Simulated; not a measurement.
We consider rock-salt TiC, described by PBEsol-D3(BJ) (PAW).

Total energies, extrapolated to zero smearing (they compare only within this program, potentials and cutoff):

```tsv
system	energy (eV/atom)
rock-salt TiC, relaxed	-1361.6366
hcp Ti	-2474.5369
graphite	-246.8019
```

Q: Work out the enthalpy of formation per atom.

A: ΔH_f ≈ ΔE = -1361.6366 − [1 × (-2474.5369) + 1 × (-246.8019)]/2 = -0.967 eV/atom (0 K, no vibrations). The reference value is -0.956 ± 0.02 eV/atom (measured, 298 K, copied from a table, unchecked, no zero-point or thermal correction; as tabulated in Wang et al. (2021), doi:10.1038/s41598-021-94550-5), a difference of -0.011 eV/atom.

The PAW data were made under PBE.

The program is a code for electronic structure.
